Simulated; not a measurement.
Ge:
```yaml
crystal:
  lattice:
    - [0.00000, 2.81080, 2.81080]
    - [2.81080, 0.00000, 2.81080]
    - [2.81080, 2.81080, 0.00000]
  atoms:
    - { symbol: Ge, position: [0.50000, 0.50000, 0.50000] }
    - { symbol: Ge, position: [0.75000, 0.75000, 0.75000] }
```

Relaxed with LDA. Special points in fractions of this cell's reciprocal vectors: Γ (0.000, 0.000, 0.000); X (0.500, 0.000, 0.500); U (0.625, 0.250, 0.625); K (0.375, 0.375, 0.750); L (0.500, 0.500, 0.500); W (0.500, 0.250, 0.750).

### Question
List the band energies nearest the Fermi level at these points for plane-wave PAW LDA.

### Answer
In eV from the Fermi level; about four levels below and three above (degenerate sets whole), none deeper than 8.9 eV; points with the same levels are listed once.

| k | below | above |
|---|---|---|
| Γ | -0.03 -0.02 -0.02 -0.02 | 2.52 2.52 2.52 |
| X | -3.16 -3.16 | 0.62 0.62 9.54 9.54 |
| U | -8.43 -4.47 -2.71 | 1.04 4.03 7.19 |
| L | -7.75 -1.45 -1.45 | 0.09 3.71 3.71 |
| W | -4.03 -4.03 | 4.30 4.30 4.64 4.64 |

Space group Fd-3m (diamond). The LDA relaxation kept the symmetry of its start. The measured gap is 0.79 eV (static lattice; measured zero-point renormalisation of 52 meV added back; as given in Anna Miglio, Véronique Brousseau-Couture, Emile Godbout et al., npj Computational Materials (2020), arXiv:2011.12765), which this level misses. The Fermi level of a semimetal is unsure by some 0.05 eV on such meshes. Scalar-relativistic: spin–orbit coupling is off unless named, which matters more the heavier the elements.

Potentials: the earlier of the program's two PAW sets. The files were generated under PBE; for other functionals the program regenerates the frozen cores, and for LDA and PBEsol the local potential too.
